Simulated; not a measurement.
System: fcc Pt. Method: PBE+SOC (plane waves, PAW).

Settings: plane-wave cutoff 520 eV, 28×28×28 k mesh, Fermi–Dirac smearing 0.042 eV (set by the program), PAW data made under PBE.

Computed at the level's own relaxed cell.

Elastic tensor (GPa, Voigt notation, ions relaxed):

```
  306.3   212.1   212.1     0.0     0.0     0.0
  212.1   306.3   212.1     0.0     0.0     0.0
  212.1   212.1   306.3     0.0     0.0     0.0
    0.0     0.0     0.0    65.3     0.0     0.0
    0.0     0.0     0.0     0.0    65.3     0.0
    0.0     0.0     0.0     0.0     0.0    65.3
```

### Question
Work out the Voigt, Reuss and Hill averages of the bulk and shear moduli, Young's modulus and Poisson's ratio from the printed constants.

### Answer
K_V = [C11 + C22 + C33 + 2(C12 + C13 + C23)]/9 = [918.9 + 2 × 636.3]/9 = 243.5 GPa. G_V = [918.9 − 636.3 + 3 × 195.9]/15 = 58.0 GPa. From the compliances S = C⁻¹, K_R = 243.5 and G_R = 56.6 GPa. Hill means: K = 243.5, G = 57.3 GPa. E = 9KG/(3K + G) = 159 GPa, ν = (3K − 2G)/(6K + 2G) = 0.39, K/G = 4.25.

Measured, for comparison: elastic constant C11 358 GPa, elastic constant C12 254 GPa, elastic constant C44 77.4 GPa (0 K, low-temperature values given for 0 K; zero-point effects included; as tabulated in Li et al. (2021), arXiv:2102.01972). Computed (rounded) less measured: elastic constant C11 -15 %, elastic constant C12 -17 %, elastic constant C44 -16 %.

Static lattice: no zero-point or thermal effects.

The program is an electronic-structure code.
